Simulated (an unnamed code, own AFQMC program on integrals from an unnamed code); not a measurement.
# AlPN (quartet): AFQMC on the coupled-cluster ladder at scale of all distances = 2.399, cc-pVDZ

Aim: compute AlPN (quartet) with auxiliary-field quantum Monte Carlo on the same integrals as coupled cluster, and set the energies side by side.

Method: cc-pVDZ, frozen cores; program: unnamed code, Gaussian basis, and an in-house AFQMC program on its integrals; all values are calculated.

Plan: PBE (unrestricted); r2SCAN (unrestricted); PBE0 (unrestricted); B3LYP (unrestricted); wB97M-V (unrestricted); B2PLYP (unrestricted); CCSD(T) on UHF; Phaseless AFQMC, CISD trial on UHF; Phaseless AFQMC, single-determinant trial on UHF; CCSD(T) on ROHF; Phaseless AFQMC, CISD trial on ROHF; Phaseless AFQMC, single-determinant trial on ROHF.

5 further runs of the same task are left out: 1 for a known fault of the program, 4 that didn't finish.

### Step 1. What is computed

The geometry derives from a PBE0/def2-TZVP stationary point (not a proven minimum). All distances are scaled together.

3 atoms, charge 0, spin multiplicity 4.

Atoms are counted from 1 here; the program's logs count them from 0.

No contacts short enough for the rule that draws bonds.

### Step 2. PBE (unrestricted)

in.yaml

```yaml
crystal:
  periodic: [false, false, false]
  atoms:
    - {symbol: Al, position_ang: [0.000000, 0.608022, 3.009124]}
    - {symbol: P, position_ang: [0.000000, 0.568940, -2.651874]}
    - {symbol: N, position_ang: [0.000000, -2.429380, 0.067662]}
basis:
  gaussian: {orbitals: cc-pVDZ}
magnetization: {spin_polarized: true, initial_magnetization: 3}
hamiltonian: {xc: {name: PBE}}
output: {orbitals: {seedname: orbitals}}
```

Started as:

```
$ dft run in.yaml --threads 1 --pin off --events-out ev --progress --plain --max-ram 1843MiB
```

Log:

```text
Functional definition: PBE
  name "PBE"
  cite "Perdew, Burke & Ernzerhof, Phys. Rev. Lett. 77, 3865 (1996) doi:10.1103/PhysRevLett.77.3865"
  parent pbe
  parameter kappa = 0.804
  parameter beta = 0.06672455060314922
  exchange = pbe_x(kappa = kappa, mu = beta*pi^2/3)
  correlation = pbe_c(beta = beta)
513 factors; integrals over basis functions are off by at most 3.4e-4 eV
mean field evaluation 1: about -17326.0467 eV, gradient 5.2e1 eV
mean field evaluation 2: about -17099.7479 eV, gradient 6.2e1 eV
mean field evaluation 4: about -17198.0208 eV, gradient 1.0e2 eV
mean field evaluation 8: about -17354.2645 eV, gradient 9.2e0 eV
mean field evaluation 16: about -17355.7734 eV, gradient 2.7e-3 eV
mean field evaluation 32: about -17351.3421 eV, gradient 1.1e1 eV
mean field evaluation 64: about -17356.1012 eV, gradient 1.7e-5 eV
mean field evaluation 96: about -17355.9669 eV, gradient 1.6e-3 eV
mean field evaluation 128: about -17356.0255 eV, gradient 3.0e-1 eV
mean field evaluation 160: about -17355.9840 eV, gradient 8.7e-4 eV
mean field evaluation 192: about -17354.8642 eV, gradient 3.5e0 eV
mean field evaluation 224: about -17356.0996 eV, gradient 8.9e-2 eV
mean field evaluation 256: about -17356.0254 eV, gradient 3.0e-1 eV
mean field evaluation 288: about -17356.0894 eV, gradient 4.0e-1 eV
mean field -17356.10115510 eV, -637.8249530619 hartree, gradient 1.8e-6 eV, S^2 5.447353; 15 other end points of the search recorded, 0 dependent functions left out
reference -17356.10119662 eV, -637.8249545877 hartree; 19, 16 occupied and 31, 34 virtual orbitals, 513 factors
Total energy: -17356.10119662 eV, -637.8249545877 hartree
```

Wall time 31 s (1 thread of Arm Neoverse V1, shared host); peak memory 0.31 GiB.

From the report: ⟨S²⟩ of the determinant 5.447 (pure quartet: 3.75). The determinant is far from a pure spin state, so its energy mixes those of several spin states (harmless only where they are near-degenerate, as at dissociation).

### Step 3. r2SCAN (unrestricted)

Changes to in.yaml since step 2:

```diff
@@ -9,3 +9,2 @@
 magnetization: {spin_polarized: true, initial_magnetization: 3}
-hamiltonian: {xc: {name: PBE}}
-output: {orbitals: {seedname: orbitals}}
+hamiltonian: {xc: {name: r2SCAN}}
```

Launched as before.

Log, shortened:

```text
Functional definition: r2SCAN
  name "r2SCAN"
  cite "Furness, Kaplan, Ning, Perdew & Sun, J. Phys. Chem. Lett. 11, 8208 (2020) doi:10.1021/acs.jpclett.0c02405"
  cite "Furness, Kaplan, Ning, Perdew & Sun, J. Phys. Chem. Lett. 11, 9248 (2020) doi:10.1021/acs.jpclett.0c03077"
  parent r2scan
[...]
513 factors; integrals over basis functions are off by at most 3.4e-4 eV
[...]
mean field -17363.89221595 eV, -638.1112692673 hartree, gradient 2.6e-6 eV, S^2 5.599923; 16 other end points of the search recorded, 0 dependent functions left out
reference -17363.89223007 eV, -638.1112697862 hartree; 19, 16 occupied and 31, 34 virtual orbitals, 513 factors
Total energy: -17363.89223007 eV, -638.1112697862 hartree
```

It took 1.7 min on 1 thread of Arm Neoverse V1, shared host; peak memory 0.31 GiB.

From the report: ⟨S²⟩ of the determinant 5.600 (pure quartet: 3.75). The determinant is far from a pure spin state, so its energy mixes those of several spin states (harmless only where they are near-degenerate, as at dissociation).

### Step 4. PBE0 (unrestricted)

Changes to in.yaml since step 3:

```diff
@@ -9,2 +9,3 @@
 magnetization: {spin_polarized: true, initial_magnetization: 3}
-hamiltonian: {xc: {name: r2SCAN}}
+hamiltonian: {xc: {name: PBE0}}
+output: {orbitals: {seedname: orbitals}}
```

Same command.

Log, shortened:

```text
Functional definition: PBE0
  name "PBE0"
  cite "Adamo & Barone, J. Chem. Phys. 110, 6158 (1999) doi:10.1063/1.478522"
  cite "Perdew, Burke & Ernzerhof, Phys. Rev. Lett. 77, 3865 (1996) doi:10.1103/PhysRevLett.77.3865"
  parent pbe
[...]
513 factors; integrals over basis functions are off by at most 3.4e-4 eV
[...]
mean field -17357.82289106 eV, -637.8882256915 hartree, gradient 3.2e-6 eV, S^2 5.646590; 16 other end points of the search recorded, 0 dependent functions left out
reference -17357.82292221 eV, -637.8882268364 hartree; 19, 16 occupied and 31, 34 virtual orbitals, 513 factors
Total energy: -17357.82292221 eV, -637.8882268364 hartree
```

It took 31 s on 1 thread of Arm Neoverse V1, shared host; peak memory 0.31 GiB.

From the report: ⟨S²⟩ of the determinant 5.647 (pure quartet: 3.75). The determinant is far from a pure spin state, so its energy mixes those of several spin states (harmless only where they are near-degenerate, as at dissociation).

### Step 5. B3LYP (unrestricted)

Changes to in.yaml since step 4:

```diff
@@ -9,3 +9,2 @@
 magnetization: {spin_polarized: true, initial_magnetization: 3}
-hamiltonian: {xc: {name: PBE0}}
-output: {orbitals: {seedname: orbitals}}
+hamiltonian: {xc: {name: B3LYP}}
```

The command is unchanged.

Log, shortened:

```text
Functional definition: B3LYP
  name "B3LYP"
  cite "Stephens, Devlin, Chabalowski & Frisch, J. Phys. Chem. 98, 11623 (1994) doi:10.1021/j100096a001"
  cite "Becke, Phys. Rev. A 38, 3098 (1988) doi:10.1103/PhysRevA.38.3098"
  cite "Lee, Yang & Parr, Phys. Rev. B 37, 785 (1988) doi:10.1103/PhysRevB.37.785"
  cite "Vosko, Wilk & Nusair, Can. J. Phys. 58, 1200 (1980) doi:10.1139/p80-159"
[...]
513 factors; integrals over basis functions are off by at most 3.4e-4 eV
[...]
mean field -17367.23830910 eV, -638.2342359223 hartree, gradient 2.4e-6 eV, S^2 5.564711; 16 other end points of the search recorded, 0 dependent functions left out
reference -17367.23857598 eV, -638.2342457303 hartree; 19, 16 occupied and 31, 34 virtual orbitals, 513 factors
Total energy: -17367.23857598 eV, -638.2342457303 hartree
```

It took 35 s on 1 thread of Arm Neoverse V1, shared host; peak memory 0.31 GiB.

From the report: ⟨S²⟩ of the determinant 5.565 (pure quartet: 3.75). The determinant is far from a pure spin state, so its energy mixes those of several spin states (harmless only where they are near-degenerate, as at dissociation).

### Step 6. wB97M-V (unrestricted)

Changes to in.yaml since step 5:

```diff
@@ -9,2 +9,3 @@
 magnetization: {spin_polarized: true, initial_magnetization: 3}
-hamiltonian: {xc: {name: B3LYP}}
+hamiltonian: {xc: {name: wB97M-V}}
+output: {orbitals: {seedname: orbitals}}
```

Launched as before.

Log, shortened:

```text
Functional definition: wB97M-V
  name "wB97M-V"
  cite "Mardirossian & Head-Gordon, J. Chem. Phys. 144, 214110 (2016) doi:10.1063/1.4952647"
  cite "Becke, J. Chem. Phys. 107, 8554 (1997) doi:10.1063/1.475007"
  cite "Vydrov & Van Voorhis, J. Chem. Phys. 133, 244103 (2010) doi:10.1063/1.3521275"
  # Of w^i u^j: cxij and so on, Table III.
[...]
  gx(w, u) = 1 - cx + cx01*u + cx10*w
  gss(w, u) = css00 + css04*u^4 + css10*w + css20*w^2 + css43*w^4*u^3
  gos(w, u) = cos00 + cos10*w + (cos20 + cos21*u)*w^2 + (cos60 + cos61*u)*w^6
[...]
      + integral(e_c_pw_mod_opposite_spin*gos(b97_w_opposite, b97_u_opposite)) + vv10(b, c)
513 factors; integrals over basis functions are off by at most 3.4e-4 eV
148 factors; integrals over basis functions are off by at most 2.0e-5 eV
[...]
mean field -17364.52774894 eV, -638.1346246739 hartree, gradient 9.0e-6 eV, S^2 5.683740; 15 other end points of the search recorded, 0 dependent functions left out
reference -17364.52779086 eV, -638.1346262146 hartree; 19, 16 occupied and 31, 34 virtual orbitals, 513 factors
Total energy: -17364.52779086 eV, -638.1346262146 hartree
```

Run time: 2.5 min. Hardware: 1 thread of Arm Neoverse V1, shared host; peak memory 0.31 GiB.

From the report: ⟨S²⟩ of the determinant 5.684 (pure quartet: 3.75). The determinant is far from a pure spin state, so its energy mixes those of several spin states (harmless only where they are near-degenerate, as at dissociation).

### Step 7. B2PLYP (unrestricted)

Changes to in.yaml since step 6:

```diff
@@ -9,3 +9,3 @@
 magnetization: {spin_polarized: true, initial_magnetization: 3}
-hamiltonian: {xc: {name: wB97M-V}}
-output: {orbitals: {seedname: orbitals}}
+hamiltonian: {xc: {name: B2PLYP}}
+correlation: {electrons: outside_noble_gas}
```

Same command.

Log, shortened:

```text
Functional definition: B2PLYP
  name "B2PLYP"
  cite "Grimme, J. Chem. Phys. 124, 034108 (2006) doi:10.1063/1.2148954"
  cite "Becke, Phys. Rev. A 38, 3098 (1988) doi:10.1103/PhysRevA.38.3098"
  cite "Lee, Yang & Parr, Phys. Rev. B 37, 785 (1988) doi:10.1103/PhysRevB.37.785"
[...]
513 factors; integrals over basis functions are off by at most 3.4e-4 eV
[...]
mean field -17356.80334778 eV, -637.8507581671 hartree, gradient 1.8e-8 eV, S^2 5.727947; 16 other end points of the search recorded, 0 dependent functions left out
11 core orbitals not correlated: weight in the atoms' cores, before any rotation towards them, 1.000 or more for the frozen orbitals, at most 0.000 for the correlated occupied ones
reference -17356.80351640 eV, -637.8507643637 hartree; 8, 5 occupied and 31, 34 virtual orbitals, 513 factors
second order -5.31775884 eV of doubles, -0.00000000 eV of singles
Total energy: -17358.23931129 eV, -637.9035288525 hartree
```

Run time: 56 s. Hardware: 1 thread of Arm Neoverse V1, shared host; peak memory 0.31 GiB.

From the report: ⟨S²⟩ of the determinant 5.728 (pure quartet: 3.75). The determinant is far from a pure spin state, so its energy mixes those of several spin states (harmless only where they are near-degenerate, as at dissociation).

### Step 8. CCSD(T) on UHF

Changes to in.yaml since step 7:

```diff
@@ -9,3 +9,2 @@
 magnetization: {spin_polarized: true, initial_magnetization: 3}
-hamiltonian: {xc: {name: B2PLYP}}
-correlation: {electrons: outside_noble_gas}
+correlation: {method: ccsd_t, electrons: outside_noble_gas, hamiltonian_folder: ham}
```

Same command.

Log, shortened:

```text
Functional definition: HF
  name "HF"
  cite "Fock, Z. Phys. 61, 126 (1930) doi:10.1007/BF01340294"
  parent pbe
[...]
513 factors; integrals over basis functions are off by at most 3.4e-4 eV
[...]
mean field -17332.06759688 eV, -636.9417360879 hartree, gradient 2.0e-6 eV, S^2 5.796090; 38 other end points of the search recorded, 0 dependent functions left out
determinant -17332.06759688 eV, -636.9417360879 hartree, with singles and doubles -17338.00341432 eV, -637.1598733555 hartree
determinant -17332.06756963 eV, -636.9417350865 hartree, with singles and doubles -17338.00197225 eV, -637.1598203603 hartree
determinant -17332.06721860 eV, -636.9417221863 hartree, with singles and doubles -17338.00346661 eV, -637.1598752770 hartree
determinant -17332.06632111 eV, -636.9416892043 hartree, with singles and doubles -17338.00019144 eV, -637.1597549167 hartree
[...]
determinant -17330.48023959 eV, -636.8834017835 hartree, with singles and doubles -17336.78148462 eV, -637.1149682674 hartree
determinant -17330.38954414 eV, -636.8800687873 hartree, with singles and doubles -17337.03012270 eV, -637.1241055480 hartree
11 core orbitals not correlated: weight in the atoms' cores, before any rotation towards them, 1.000 or more for the frozen orbitals, at most 0.000 for the correlated occupied ones
reference -17332.05800464 eV, -636.9413835796 hartree; 8, 5 occupied and 31, 34 virtual orbitals, 513 factors
second order -4.21431560 eV of doubles, -0.00000000 eV of singles
cycle   1  -5.96560377 eV  change    5.4e-5 eV  update   5.3e-4
[...]
cycle   4  -5.96565588 eV  change   -1.9e-6 eV  update   1.6e-5
perturbative correction -0.32619028 eV, -0.0119872715 hartree
WARN: the results are in doubt because among natural orbitals the method converges to other amplitudes
Total energy: -17338.34985079 eV, -637.1726046610 hartree
In doubt: among natural orbitals the method converges to other amplitudes
```

Wall time 2.3 min (1 thread of Arm Neoverse V1, shared host); peak memory 0.31 GiB.

From the report: ⟨S²⟩ of the determinant 5.785 (pure quartet: 3.75); correlation -6.2918 eV; T1 0.016; largest double amplitude 0.26. The determinant is far from a pure spin state, so its energy mixes those of several spin states (harmless only where they are near-degenerate, as at dissociation). The program marks this result as in doubt; its last lines say why.

This run also writes the integrals to the folder ham.

### Step 9. Phaseless AFQMC, CISD trial on UHF

It reads the integrals that the CCSD(T) run on this determinant wrote.

Started as:

```
$ afqmc ham --method phaseless --trial cisd --walkers 60 --populations 1 --least-time 40 --time-step 0.005 --steps-per-block 50 --equilibration-blocks 40 --max-blocks 300 --target-error 0.00086 --factor-cut 1e-05 --start spin_pure --seed 8184 --release-times 0.24,0.51,0.99,1.62,2.4 --release-step 0.03 --release-every 4 --taylor-order 6
```

Log:

```text
orbitals 39  electrons 8 5  factors 222 of 513
reference energy -636.94138358 Eh
CCSD correlation -0.21923070 Eh in 35 cycles, weight of the determinant in the CISD state 0.7220
energy of the start -637.151386 Eh
 block  time / (1/Eh)  mean weight  energy / Eh
     1     0.250  1.0002  -637.151839
     2     0.500  1.0014  -637.153470
     3     0.750  1.0015  -637.156664
     4     1.000  1.0014  -637.158676
     5     1.250  1.0003  -637.162578
     6     1.500  1.0014  -637.163810
     7     1.750  0.9974  -637.164848
     8     2.000  1.0000  -637.164287
     9     2.250  1.0010  -637.161765
    10     2.500  1.0001  -637.161080
    13     3.250  0.9998  -637.172053
    19     4.750  1.0013  -637.168176
    25     6.250  0.9996  -637.162358
    31     7.750  1.0006  -637.172666
    37     9.250  0.9999  -637.174030
    43    10.750  0.9980  -637.168606
    49    12.250  1.0006  -637.172304
    55    13.750  1.0015  -637.181660
    61    15.250  1.0004  -637.173589
    67    16.750  1.0000  -637.175413
    73    18.250  1.0017  -637.170392
    79    19.750  1.0013  -637.175315
    85    21.250  0.9993  -637.175578
    91    22.750  1.0003  -637.174926
    97    24.250  0.9998  -637.177251
   103    25.750  1.0002  -637.186960
   109    27.250  0.9983  -637.170712
   115    28.750  1.0012  -637.164833
   121    30.250  0.9964  -637.175419
   127    31.750  1.0018  -637.174969
   133    33.250  1.0028  -637.163135
   139    34.750  0.9942  -637.167625
   145    36.250  1.0037  -637.175111
   151    37.750  0.9990  -637.173549
   157    39.250  1.0010  -637.173736
   163    40.750  0.9997  -637.172347
   169    42.250  1.0006  -637.169664
   175    43.750  0.9996  -637.168552
   181    45.250  1.0006  -637.166875
   187    46.750  0.9983  -637.165340
   193    48.250  1.0011  -637.165160
   199    49.750  1.0000  -637.167501
   205    51.250  1.0011  -637.159256
   211    52.750  0.9968  -637.166811
   217    54.250  1.0006  -637.169993
   223    55.750  1.0039  -637.175603
   229    57.250  1.0007  -637.171769
   235    58.750  1.0019  -637.176279
   241    60.250  1.0016  -637.164414
   247    61.750  0.9999  -637.153918
blocks merged  error / Eh  count
     1  0.000640  210
     2  0.000726  105
     4  0.000727  52
     8  0.000821  26
    16  0.000975  13
released: time / (1/Eh)  energy / Eh  error  mean overlap
  0.24  -637.172671  0.001217  0.9895
  0.51  -637.172988  0.001389  0.9946
  0.99  -637.174006  0.002147  0.9995
  1.62  -637.171412  0.001891  1.0376
  2.40  -637.176523  0.002390  1.0141
energy -637.171425 +/- 0.000821 Eh
```

Energy -17338.3177 ± 0.0224 eV. The run doesn't count as converged. Caveats: constraint bias not in the error; halves of the run differ; other amplitudes.

### Step 10. Phaseless AFQMC, single-determinant trial on UHF

It reads the integrals that the CCSD(T) run on this determinant wrote.

Started as:

```
$ afqmc ham --method phaseless --trial hf --walkers 120 --populations 1 --least-time 40 --time-step 0.005 --steps-per-block 20 --equilibration-blocks 160 --max-blocks 600 --target-error 0.00258 --factor-cut 1e-05 --start spin_pure --seed 6508 --taylor-order 6
```

Log:

```text
orbitals 39  electrons 8 5  factors 222 of 513
reference energy -636.94138358 Eh
CCSD correlation -0.21923070 Eh in 35 cycles, weight of the determinant in the CISD state 0.7220
energy of the start -636.944173 Eh
 block  time / (1/Eh)  mean weight  energy / Eh
     1     0.100  1.0013  -636.982199
     2     0.200  1.0005  -637.013184
     3     0.300  1.0011  -637.036998
     4     0.400  1.0031  -637.050511
     5     0.500  1.0012  -637.062786
     6     0.600  0.9999  -637.076930
     7     0.700  1.0018  -637.087714
     8     0.800  1.0007  -637.090527
     9     0.900  1.0000  -637.103040
    10     1.000  0.9997  -637.106589
    15     1.500  1.0014  -637.137317
    29     2.900  0.9996  -637.161041
    43     4.300  0.9989  -637.154661
    57     5.700  0.9991  -637.157667
    71     7.100  1.0004  -637.164995
    85     8.500  0.9991  -637.147561
    99     9.900  1.0029  -637.157295
   113    11.300  0.9980  -637.166986
   127    12.700  0.9938  -637.171066
   141    14.100  0.9986  -637.175086
   155    15.500  1.0002  -637.153015
   169    16.900  1.0013  -637.132762
   183    18.300  1.0016  -637.157492
   197    19.700  0.9995  -637.172744
   211    21.100  0.9995  -637.178362
   225    22.500  1.0025  -637.163565
   239    23.900  1.0013  -637.166543
   253    25.300  0.9993  -637.149722
   267    26.700  0.9998  -637.151802
   281    28.100  0.9991  -637.151664
   295    29.500  1.0010  -637.154059
   309    30.900  1.0013  -637.158124
   323    32.300  1.0033  -637.139196
   337    33.700  0.9922  -637.176575
   351    35.100  0.9978  -637.147535
   365    36.500  1.0009  -637.139419
   379    37.900  1.0011  -637.157319
   393    39.300  0.9995  -637.137905
   407    40.700  0.9997  -637.170905
   421    42.100  1.0011  -637.178499
   435    43.500  0.9992  -637.168339
   449    44.900  1.0002  -637.148100
   463    46.300  1.0004  -637.151049
   477    47.700  0.9982  -637.142457
   491    49.100  1.0001  -637.159636
   505    50.500  1.0012  -637.143981
   519    51.900  0.9980  -637.140578
   533    53.300  0.9986  -637.179393
   547    54.700  0.9996  -637.145974
blocks merged  error / Eh  count
     1  0.000648  400
     2  0.000856  200
     4  0.001118  100
     8  0.001479  50
    16  0.001783  25
    32  0.001966  12
energy -637.155570 +/- 0.001783 Eh
```

Energy -17337.8863 ± 0.0485 eV. Caveats: constraint bias not in the error; other amplitudes.

### Step 11. CCSD(T) on ROHF

Changes to in.yaml since step 8:

```diff
@@ -8,3 +8,3 @@
   gaussian: {orbitals: cc-pVDZ}
-magnetization: {spin_polarized: true, initial_magnetization: 3}
+magnetization: {spin_polarized: false, initial_magnetization: 3}
 correlation: {method: ccsd_t, electrons: outside_noble_gas, hamiltonian_folder: ham}
```

Started as:

```
$ dft run in.yaml --threads 1 --pin off --events-out ev --progress --plain --max-ram 1843MiB
```

Log, shortened:

```text
Functional definition: HF
  name "HF"
  cite "Fock, Z. Phys. 61, 126 (1930) doi:10.1007/BF01340294"
  parent pbe
[...]
513 factors; integrals over basis functions are off by at most 3.4e-4 eV
[...]
mean field -17327.93397938 eV, -636.7898284469 hartree, gradient 1.1e-6 eV, S^2 3.750000; 26 other end points of the search recorded, 0 dependent functions left out
[...]
determinant -17327.93397938 eV, -636.7898284469 hartree, with singles and doubles -17335.63486321 eV, -637.0728307076 hartree
determinant -17327.92921828 eV, -636.7896534795 hartree, with singles and doubles -17335.63800291 eV, -637.0729460895 hartree
determinant -17326.56952970 eV, -636.7396858457 hartree, with singles and doubles -17333.69109028 eV, -637.0013983699 hartree
determinant -17326.53831405 eV, -636.7385386920 hartree, with singles and doubles -17333.63112731 eV, -636.9991947713 hartree
[...]
determinant -17327.93397938 eV, -636.7898284469 hartree, with singles and doubles -17336.22472183 eV, -637.0945076123 hartree
determinant -17327.92921828 eV, -636.7896534795 hartree, with singles and doubles -17336.22812808 eV, -637.0946327896 hartree
[...]
unrestricted determinant -17332.06759688 eV, -636.9417360879 hartree, S^2 5.7961
11 core orbitals not correlated: weight in the atoms' cores, before any rotation towards them, 1.000 or more for the frozen orbitals, at most 0.000 for the correlated occupied ones
reference -17327.93397938 eV, -636.7898284469 hartree; 8, 5 occupied and 31, 34 virtual orbitals, 513 factors
second order -6.14018269 eV of doubles, -0.04905686 eV of singles
cycle   1  -6.51155091 eV  change    -1.5e0 eV  update   1.6e-1
[...]
cycle  72  -8.29074000 eV  change   -3.6e-6 eV  update   6.6e-6
perturbative correction -1.20342714 eV, -0.0442251315 hartree
WARN: the results are in doubt because among natural orbitals the method converges to other amplitudes
Total energy: -17337.42814652 eV, -637.1387326537 hartree
In doubt: among natural orbitals the method converges to other amplitudes
```

Run time: 62 s. Hardware: 1 thread of Arm Neoverse V1, shared host; peak memory 0.31 GiB.

From the report: correlation -9.4942 eV; T1 0.113; largest double amplitude 0.80. The program marks this result as in doubt; its last lines say why.

This run also writes the integrals to the folder ham.

(Continued in part 2 of 2.)
